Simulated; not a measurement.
In PBE (plane waves, PAW), CuCl in the zinc blende structure (F-43m) relaxes to a = 5.424 Å. Cu has 4 nearest neighbours from 2.35 Å (tetrahedral); Cl has 4 nearest neighbours from 2.35 Å (tetrahedral). Against the elements it lies at -0.38 eV/atom, with no fitted shifts.

It is gapped at this level: 0.53 eV (direct). The valence maximum lies at Γ and the conduction minimum at Γ. The electron mass is 0.22 mₑ (isotropic).

An equation-of-state fit gives a bulk modulus of 48.7 GPa.

Measured, for comparison: gap (eV) 3.39 [0 K or low temperature; 2 K; as given in arXiv:1206.3780] against 0.53; a (Å) 5.409 [0 K or low temperature; extrapolated to low temperature; as given in arXiv:1206.3780] against 5.424; B₀ (GPa) 38.1 [temperature not stated; as given in Abhijith M. Gopakumar, M. K. Gupta, R. Mittal et al., Physical Chemistry Chemical Physics (2017), arXiv:1612.07068] against 48.7. The calculation is for a static lattice.

Symmetry was held in the PBE relaxation. No spin polarisation was allowed. The references are the lowest solids computed at this level, not always the standard phases (solids in place of the gases).

Potentials: the later of the program's two PAW sets.
